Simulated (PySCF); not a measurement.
CH$_{2}$F$_{2}$, triplet, at the geometry of the source list (a higher spin typed on purpose: for a closed-shell molecule this is an excited state); SVWN5/def2-SV(P) run with PySCF.

PySCF was given this input:
```python
from pyscf import gto, scf, dft

mol = gto.M(
    atom='''
F    -1.066300   -0.744400   -0.067500
C    -0.002300    0.074600    0.008200
F     1.109400   -0.676100   -0.088800
H    -0.008300    0.572800    0.987100
H    -0.032500    0.773100   -0.839000
''',
    basis='def2-sv(p)',
    charge=0,
    spin=2,
    verbose=4,
)

mf = dft.UKS(mol)
mf.xc = 'lda,vwn'
mf.conv_tol = 1e-7
mf.kernel()
mf.analyze()
```

Task: What does PySCF print? Leave out banner, timings and long lists.

Result: 
```
PySCF version 2.14.0

[INPUT] verbose = 4
[INPUT] num. atoms = 5
[INPUT] num. electrons = 26
[INPUT] charge = 0
[INPUT] spin (= nelec alpha-beta = 2S) = 2
[INPUT] symmetry False subgroup None
[INPUT] Mole.unit = angstrom
[INPUT] Symbol           X                Y                Z      unit          X                Y                Z       unit  Magmom
[INPUT]  1 F     -1.066300000000  -0.744400000000  -0.067500000000 AA   -2.015014966624  -1.406712127126  -0.127556513408 Bohr   0.0
[INPUT]  2 C     -0.002300000000   0.074600000000   0.008200000000 AA   -0.004346370086   0.140973568893   0.015495754221 Bohr   0.0
[INPUT]  3 F      1.109400000000  -0.676100000000  -0.088800000000 AA    2.096462162592  -1.277643832818  -0.167807679861 Bohr   0.0
[INPUT]  4 H     -0.008300000000   0.572800000000   0.987100000000 AA   -0.015684726834   1.082435124151   1.865348657558 Bohr   0.0
[INPUT]  5 H     -0.032500000000   0.773100000000  -0.839000000000 AA   -0.061416099048   1.460947266901  -1.585480218510 Bohr   0.0

nuclear repulsion = 77.8198093888014
number of shells = 22
number of NR pGTOs = 80
number of NR cGTOs = 46
basis = def2-sv(p)
ecp = {}

******** <class 'pyscf.dft.uks.UKS'> ********
method = UKS
initial guess = minao
damping factor = 0
level_shift factor = 0
DIIS = <class 'pyscf.scf.diis.CDIIS'>
diis_start_cycle = 1
diis_space = 8
diis_damp = 0
SCF conv_tol = 1e-07
SCF conv_tol_grad = None
SCF max_cycles = 50
direct_scf = True
direct_scf_tol = 1e-13
number electrons alpha = 14  beta = 12
XC library pyscf.dft.libxc version 7.1.2
    S. Lehtola, C. Steigemann, M. J. T. Oliveira, and M. A. L. Marques,  SoftwareX 7, 1–5 (2018)
XC functionals = lda,vwn
    P. A. M. Dirac,  Math. Proc. Cambridge Philos. Soc. 26, 376 (1930)
    F. Bloch,  Z. Phys. 57, 545 (1929)
    S. H. Vosko, L. Wilk, and M. Nusair,  Can. J. Phys. 58, 1200 (1980)
radial grids:
    Treutler-Ahlrichs [JCP 102, 346 (1995); DOI:10.1063/1.469408] (M4) radial grids

becke partition: Becke, JCP 88, 2547 (1988); DOI:10.1063/1.454033
pruning grids: <function nwchem_prune>
grids dens level: 3
symmetrized grids: False
atomic radii adjust function: <function treutler_atomic_radii_adjust>
small_rho_cutoff = 0
Set gradient conv threshold to 0.000316228
tot grids = 62264
init E= -237.376039057713

cycle= 1 E= -236.790671923222  delta_E= 0.585  |g|= 0.313  |ddm|=  6.9

cycle= 2 E= -236.656341395251  delta_E= 0.134  |g|= 0.685  |ddm|=  1.1

cycle= 3 E= -236.823290927814  delta_E= -0.167  |g|= 0.0627  |ddm|= 0.747

cycle= 4 E= -236.824768067441  delta_E= -0.00148  |g|= 0.024  |ddm|= 0.746

cycle= 5 E= -236.825057884321  delta_E= -0.00029  |g|= 0.00513  |ddm|= 0.288

cycle= 6 E= -236.825051605603  delta_E= 6.28e-06  |g|= 0.00694  |ddm|= 0.0229

cycle= 7 E= -236.825070586709  delta_E= -1.9e-05  |g|= 0.000736  |ddm|= 0.00818

cycle= 8 E= -236.825070834112  delta_E= -2.47e-07  |g|= 9.67e-05  |ddm|= 0.004

cycle= 9 E= -236.825070839517  delta_E= -5.41e-09  |g|= 2.46e-05  |ddm|= 0.00125

Extra cycle  E= -236.82507083546  delta_E= 4.06e-09  |g|= 6.1e-05  |ddm|= 0.00174
converged SCF energy = -236.82507083546  <S^2> = 2.0007695  2S+1 = 3.0005129
**** SCF Summaries ****
Total Energy =                        -236.825070835460224
Nuclear Repulsion Energy =              77.819809388801445
One-electron Energy =                 -482.684723158680072
Two-electron Energy =                  168.039842934418402
Two-electron Coulomb Energy =          193.279752433537311
DFT Exchange-Correlation Energy =      -25.239909499118895
**** MO energy ****
                             alpha | beta                alpha | beta
MO #1   energy= -24.2137928944534  | -24.2053721370925  occ= 1 | 1
MO #2   energy= -24.2136543147888  | -24.2052357014354  occ= 1 | 1
MO #3   energy= -9.97911739198753  | -9.96739330750374  occ= 1 | 1
MO #4   energy= -1.22823463139152  | -1.21365934116161  occ= 1 | 1
MO #5   energy= -1.16680999295187  | -1.15193313004167  occ= 1 | 1
MO #6   energy= -0.707722609879941 | -0.681749945304718 occ= 1 | 1
MO #7   energy= -0.587577776676136 | -0.569307131047528 occ= 1 | 1
MO #8   energy= -0.581010669684686 | -0.553888567499905 occ= 1 | 1
MO #9   energy= -0.575875149386616 | -0.55170884350317  occ= 1 | 1
MO #10  energy= -0.470460729462438 | -0.44318717727061  occ= 1 | 1
MO #11  energy= -0.446013235341367 | -0.425829397036723 occ= 1 | 1
MO #12  energy= -0.435126781452495 | -0.424576587639504 occ= 1 | 1
MO #13  energy= -0.386856936346859 | -0.34432596638429  occ= 1 | 0
MO #14  energy= -0.0056490323361178 | 0.0317263740569258 occ= 1 | 0
MO #15  energy= 0.0109510119463021 | 0.0383520082216067 occ= 0 | 0
MO #16  energy= 0.0331997644748232 | 0.0766123399879848 occ= 0 | 0
MO #17  energy= 0.0532281642444605 | 0.077733932741391  occ= 0 | 0
MO #18  energy= 0.299366131770959  | 0.318867891299723  occ= 0 | 0
MO #19  energy= 0.346598508236553  | 0.36573450646094   occ= 0 | 0
MO #20  energy= 0.402392573155628  | 0.440683678841785  occ= 0 | 0
MO #21  energy= 0.451312404828012  | 0.482178764688908  occ= 0 | 0
MO #22  energy= 0.509178088935499  | 0.552030940548605  occ= 0 | 0

To work with the spin densities directly, `use mulliken_meta_spin()` only printing them here.

 ** Mulliken spin pop alpha/beta on meta-lowdin orthogonal AOs **
 ** Mulliken Spin Density (per AO)  **
spin_pop of  0 F 1s       -0.00000
spin_pop of  0 F 2s        0.00627
spin_pop of  0 F 3s        0.00041
spin_pop of  0 F 2px       0.00697
spin_pop of  0 F 2py       0.00003
spin_pop of  0 F 2pz       0.24492
spin_pop of  0 F 3px       0.00051
spin_pop of  0 F 3py       0.00013
spin_pop of  0 F 3pz       0.00043
spin_pop of  0 F 3dxy      0.00001
spin_pop of  0 F 3dyz     -0.00000
spin_pop of  0 F 3dz^2     0.00009
spin_pop of  0 F 3dxz      0.00002
spin_pop of  0 F 3dx2-y2    0.00007
spin_pop of  1 C 1s       -0.00001
spin_pop of  1 C 2s        0.04851
spin_pop of  1 C 3s        0.00051
spin_pop of  1 C 2px       0.00520
spin_pop of  1 C 2py       0.22388
spin_pop of  1 C 2pz       0.20604
spin_pop of  1 C 3px       0.00010
spin_pop of  1 C 3py       0.01891
spin_pop of  1 C 3pz       0.00612
spin_pop of  1 C 3dxy     -0.00019
spin_pop of  1 C 3dyz      0.00199
spin_pop of  1 C 3dz^2     0.00010
spin_pop of  1 C 3dxz     -0.00010
spin_pop of  1 C 3dx2-y2    0.00053
spin_pop of  2 F 1s       -0.00000
spin_pop of  2 F 2s        0.00630
spin_pop of  2 F 3s        0.00041
spin_pop of  2 F 2px       0.00634
spin_pop of  2 F 2py       0.00070
spin_pop of  2 F 2pz       0.24496
spin_pop of  2 F 3px       0.00052
spin_pop of  2 F 3py       0.00013
spin_pop of  2 F 3pz       0.00043
spin_pop of  2 F 3dxy      0.00002
spin_pop of  2 F 3dyz     -0.00000
spin_pop of  2 F 3dz^2     0.00009
spin_pop of  2 F 3dxz      0.00002
spin_pop of  2 F 3dx2-y2    0.00006
spin_pop of  3 H 1s        0.32601
spin_pop of  3 H 2s        0.15835
spin_pop of  4 H 1s        0.32595
spin_pop of  4 H 2s        0.15826
 ** Mulliken Spin Density (per atom)  **
spin density of  0 F =      0.25987
spin density of  1 C =      0.51160
spin density of  2 F =      0.25997
spin density of  3 H =      0.48436
spin density of  4 H =      0.48421
 ** Mulliken pop alpha/beta on meta-lowdin orthogonal AOs **
 ** Mulliken pop       alpha | beta **
In total            14.00000 | 12.00000
 ** Mulliken atomic charges   ( Nelec_alpha | Nelec_beta ) **
charge of  0F =     -0.06902  (     4.66444      4.40457 )
charge of  1C =      0.24296  (     3.13432      2.62272 )
charge of  2F =     -0.06906  (     4.66452      4.40454 )
charge of  3H =     -0.05256  (     0.76846      0.28410 )
charge of  4H =     -0.05232  (     0.76826      0.28406 )
Dipole moment(X, Y, Z, Debye):  0.02663, -0.91059, -0.10198
```
